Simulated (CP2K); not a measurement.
# r2SCAN/cc-pVTZ run of CS (carbon monosulfide)

What is the vertical ionisation energy of CS (carbon monosulfide) at r2SCAN/cc-pVTZ? 

The calculation is run with CP2K 2026.2.

5 further runs of the same task are left out: 5 that didn't finish.

**What was measured.**

NIST CCCBDB quotes, for the gas: dipole moment 1.98 D.

The results are compared with them further down.

## (1) The molecule

The species is CS (2 atoms), meant as a singlet with charge 0. SMILES: `[C-]#[S+]`. Geometry: the measured bond length.

Bond lengths: C1–S2 1.535 Å.

## (2) The energy at r2SCAN/cc-pVTZ

calc.inp reads:

```
&GLOBAL
    PROJECT_NAME calc
    RUN_TYPE ENERGY
    PRINT_LEVEL MEDIUM
&END GLOBAL
&FORCE_EVAL
    METHOD QUICKSTEP
    &DFT
        BASIS_SET_FILE_NAME ./cc_pvtz.basis
        POTENTIAL_FILE_NAME POTENTIAL
        # Quickstep
        &QS
            METHOD GAPW
            EPS_DEFAULT 1.0E-10
        &END QS
        &MGRID
            CUTOFF 280
            REL_CUTOFF 50
            NGRIDS 4
        &END MGRID
        &POISSON
            PERIODIC NONE
            POISSON_SOLVER MULTIPOLE
        &END POISSON
        &SCF
            SCF_GUESS ATOMIC
            EPS_SCF 1.0E-07
            MAX_SCF 80
            ADDED_MOS 10
            &DIAGONALIZATION
                ALGORITHM STANDARD
            &END DIAGONALIZATION
            &MIXING
                METHOD DIRECT_P_MIXING
                ALPHA 0.4
            &END MIXING
        &END SCF
        &XC
            &XC_FUNCTIONAL
                &MGGA_X_R2SCAN
                &END MGGA_X_R2SCAN
                &MGGA_C_R2SCAN
                &END MGGA_C_R2SCAN
            &END XC_FUNCTIONAL
        &END XC
        &PRINT
            &MOMENTS
                PERIODIC F
                REFERENCE COM
                MAX_MOMENT 1
            &END MOMENTS
            &MO ON
                ENERGIES T
                OCCUPATION_NUMBERS T
                NDIGITS 6
                &EACH
                    QS_SCF 0
                &END EACH
                ADD_LAST NUMERIC
            &END MO
            &LOWDIN ON
            &END LOWDIN
            &HIRSHFELD OFF
            &END HIRSHFELD
            &MO_MOLDEN ON
                NDIGITS 8
            &END MO_MOLDEN
        &END PRINT
    &END DFT
    &SUBSYS
        &CELL
            ABC 7 7 8.5
            PERIODIC NONE
        &END CELL
        &COORD
            C      0.000000     0.000000     0.000000
            S      0.000000     0.000000     1.534941
        &END COORD
        &TOPOLOGY
            &CENTER_COORDINATES
            &END CENTER_COORDINATES
        &END TOPOLOGY
        &KIND C
            BASIS_SET cc-pVTZ
            POTENTIAL ALL
            LEBEDEV_GRID 194
            RADIAL_GRID 100
        &END KIND
        &KIND S
            BASIS_SET cc-pVTZ
            POTENTIAL ALL
            LEBEDEV_GRID 194
            RADIAL_GRID 100
        &END KIND
    &END SUBSYS
&END FORCE_EVAL
```

On the command line:

```
$ OMP_NUM_THREADS=1 cp2k.psmp calc.inp > calc.out
```

The log of the run:

```text
CP2K| version string:                                       CP2K version 2026.2
[...]
 GLOBAL| Method name                                                        CP2K
[...]
 GLOBAL| Run type                                                         ENERGY
[...]
 DFT| Spin restricted Kohn-Sham (RKS) calculation                            RKS
 DFT| Multiplicity                                                             1
[...]
 DFT| Charge                                                                   0
[...]
 FUNCTIONAL| MGGA_X_R2SCAN:
[...]
 FUNCTIONAL| MGGA_C_R2SCAN:
[...]
 QS| Method:                                                                GAPW
[...]
 QS| Density cutoff [a.u.]:                                                140.0
[...]
 QS| Relative density cutoff [a.u.]:                                        25.0
[...]
                             - Atoms:                                          2
[...]
                             - Spherical basis functions:                     64
[...]
 Number of electrons:                                                         22
[...]
     1 P_Mix/Diag. 0.40E+00    0.8     0.96190230      -436.3646140954 -4.36E+02
[...]
    18 DIIS/Diag.  0.36E-07    0.9     0.00000008      -436.1882307661  5.12E-13
  *** SCF run converged in    18 steps ***
[...]
  Overlap energy of the core charge distribution:               0.00000357317980
  Self energy of the core charge distribution:               -201.05623874789126
  Core Hamiltonian energy:                                   -236.04487039521806
  Hartree energy:                                              35.44220848224914
  Exchange-correlation energy:                                 -5.01540830798481
[...]
                     Mulliken Population Analysis
 #  Atom  Element  Kind  Atomic population                           Net charge
       1     C        1          6.151999                             -0.151999
       2     S        2         15.848001                              0.151999
 # Total charge                             22.000000                 -0.000000
[...]
  Dipole moment [Debye]
    X= -0.1959074E-09 Y= -0.1958839E-09 Z=  0.1919014E+01  Total=      1.9190145
 ENERGY| Total FORCE_EVAL ( QS ) energy [hartree]           -436.188230766093056
[...]
```

Wall time 16 s (1 thread of Arm Neoverse V1, shared host); peak memory 0.37 GiB.

## (3) The doublet cation

qs.inp reads:

```
&GLOBAL
   PROJECT qs
   RUN_TYPE ENERGY
   PRINT_LEVEL MEDIUM
&END

&FORCE_EVAL
   METHOD QS
   &DFT
      BASIS_SET_FILE_NAME ./cc_pvtz.basis
      POTENTIAL_FILE_NAME POTENTIAL
      CHARGE 1
      MULTIPLICITY 2
      UKS T
      &QS
         METHOD GAPW
         EPS_DEFAULT 1.0E-10
      &END
      &MGRID
         CUTOFF 280
         REL_CUTOFF 50
         NGRIDS 4
      &END
      &POISSON
         PERIODIC NONE
         POISSON_SOLVER MULTIPOLE
      &END
      &SCF
         SCF_GUESS ATOMIC
         EPS_SCF 1.0E-06
         MAX_SCF 40
         &OT
            MINIMIZER CG
            PRECONDITIONER FULL_SINGLE_INVERSE
            LINESEARCH 3PNT
         &END
         &OUTER_SCF
            EPS_SCF 1.0E-06
            MAX_SCF 10
         &END
      &END
      &XC
         &XC_FUNCTIONAL
            &MGGA_X_R2SCAN
            &END
            &MGGA_C_R2SCAN
            &END
         &END
      &END
      &PRINT
         &MOMENTS
            PERIODIC F
            REFERENCE COM
            MAX_MOMENT 1
         &END
         &MO_CUBES
            NLUMO 3
            NHOMO -1
            WRITE_CUBE F
         &END
         &LOWDIN ON
         &END
         &HIRSHFELD OFF
         &END
      &END
   &END
   &SUBSYS
      &CELL
         ABC 7 7 8.5
         PERIODIC NONE
      &END
      &COORD
         C      0.000000     0.000000     0.000000
         S      0.000000     0.000000     1.534941
      &END
      &TOPOLOGY
         &CENTER_COORDINATES
         &END
      &END
      &KIND C
         BASIS_SET cc-pVTZ
         POTENTIAL ALL
         LEBEDEV_GRID 194
         RADIAL_GRID 100
      &END
      &KIND S
         BASIS_SET cc-pVTZ
         POTENTIAL ALL
         LEBEDEV_GRID 194
         RADIAL_GRID 100
      &END
   &END
&END
```

On the command line:

```
$ OMP_NUM_THREADS=1 cp2k.psmp qs.inp > qs.out
```

The log of the run:

```text
CP2K| version string:                                       CP2K version 2026.2
[...]
 GLOBAL| Method name                                                        CP2K
[...]
 GLOBAL| Run type                                                         ENERGY
[...]
 DFT| Spin unrestricted (spin-polarized) Kohn-Sham calculation               UKS
 DFT| Multiplicity                                                             2
[...]
 DFT| Charge                                                                   1
[...]
 FUNCTIONAL| MGGA_X_R2SCAN:
[...]
 FUNCTIONAL| MGGA_C_R2SCAN:
[...]
 QS| Method:                                                                GAPW
[...]
 QS| Density cutoff [a.u.]:                                                140.0
[...]
 QS| Relative density cutoff [a.u.]:                                        25.0
[...]
                             - Atoms:                                          2
[...]
                             - Spherical basis functions:                     64
[...]
 Number of electrons:                                                         11
[...]
     1 OT CG       0.64E-01    1.6     0.75346835      -408.0471499725 -4.08E+02
[...]
     6 OT CG       0.17E-02    1.8     0.00000086      -435.7772423524 -1.02E-12
  *** SCF run converged in     6 steps ***
[...]
  Overlap energy of the core charge distribution:               0.00000357317980
  Self energy of the core charge distribution:               -201.05623874789126
  Core Hamiltonian energy:                                   -236.32980370328431
  Hartree energy:                                              35.90084703173061
  Exchange-correlation energy:                                 -4.72379552408477
[...]
                     Mulliken Population Analysis
 #  Atom  Element  Kind  Atomic population (alpha,beta) Net charge  Spin moment
       1     C        1         3.449532     2.205195     0.345273     1.244337
       2     S        2         7.550468     7.794805     0.654727    -0.244337
 # Total charge and spin       11.000000    10.000000     1.000000     1.000000
[...]
  Dipole moment [Debye]
    X=  0.5198161E-05 Y= -0.5325212E-05 Z= -0.7557784E+00  Total=      0.7557784
[...]
 HOMO - LUMO gap [eV] :    3.250181
 ENERGY| Total FORCE_EVAL ( QS ) energy [hartree]           -435.777242352368376
[...]
```

Wall time 18 min (1 thread of Arm Neoverse V1, shared host); peak memory 0.45 GiB.

## (4) Outcome

Level: r2SCAN/cc-pVTZ.

| quantity | value |
| --- | --- |
| singlet CS: total energy | -436.18823 Eh |
| singlet CS: dipole moment | 1.92 D |
| singlet CS: HOMO energy | -7.60 eV |
| singlet CS: LUMO energy | -3.06 eV |
| singlet CS: HOMO–LUMO gap | 4.54 eV |
| doublet cation: total energy | -435.77724 Eh |
| doublet cation: HOMO energy (highest over α and β) | -17.24 eV |
| doublet cation: LUMO energy (lowest over α and β) | -13.99 eV |
| doublet cation: ⟨S²⟩ | 0.844 |
| vertical ionisation energy (to the doublet cation) | 11.184 eV |

What this shows: Removing an electron at fixed nuclei costs 11.18 eV (258 kcal/mol). The negative HOMO energy of the first species, 7.60 eV, lies 3.59 eV below that difference. At r2SCAN/cc-pVTZ: Experiment gives 1.98 D for the dipole moment (NIST CCCBDB), so the computed value is 0.06 D (3 %) too low.
